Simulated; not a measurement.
CH2ClF2 (charge -1), singlet: at the end structure of a reaction step.

in.yaml

```yaml
crystal:
  periodic: [false, false, false]
  atoms:
    - {symbol: F, position_ang: [0.546879, -2.181572, 0.446244]}
    - {symbol: C, position_ang: [-0.190465, 0.304385, -0.086805]}
    - {symbol: F, position_ang: [-0.370352, 0.537440, -1.431981]}
    - {symbol: Cl, position_ang: [0.929429, 1.578906, 0.541327]}
    - {symbol: H, position_ang: [0.227746, -0.749245, 0.125223]}
    - {symbol: H, position_ang: [-1.143337, 0.510185, 0.405992]}
basis:
  gaussian: {orbitals: STO-3G}
total_charge: -1
hamiltonian: {xc: pbe, dispersion: d4}
```

Command:

```bash
dft run in.yaml --threads 4 --pin off --events-out ev --progress --plain --max-ram 9574MiB
```

What the program printed:

```
Functional definition: PBE
  name "PBE"
  cite "Perdew, Burke & Ernzerhof, Phys. Rev. Lett. 77, 3865 (1996) doi:10.1103/PhysRevLett.77.3865"
  parent pbe
  parameter kappa = 0.804
  parameter beta = 0.06672455060314922
  exchange = pbe_x(kappa = kappa, mu = beta*pi^2/3)
  correlation = pbe_c(beta = beta)
335 factors; integrals over basis functions are off by at most 4.1e-5 eV
mean field evaluation 1: about -18774.3093 eV, gradient 2.9e1 eV
mean field evaluation 2: about -18479.4108 eV, gradient 2.2e2 eV
mean field evaluation 4: about -18729.0338 eV, gradient 7.4e1 eV
mean field evaluation 8: about -18778.0015 eV, gradient 7.4e0 eV
mean field evaluation 16: about -18778.4009 eV, gradient 8.8e-3 eV
mean field evaluation 32: about -18778.3505 eV, gradient 1.1e0 eV
mean field -18778.40088211 eV, -690.0935039603 hartree, gradient 9.4e-6 eV, S^2 0.000000; 2 other end points of the search recorded, 0 dependent functions left out
reference -18778.40089550 eV, -690.0935044525 hartree; 22, 22 occupied and 4, 4 virtual orbitals, 335 factors
Total energy: -18778.48921972 eV, -690.0967503076 hartree
```

The run took about 0.4 s on 4 CPU threads of an Arm Neoverse V1 (shared host).
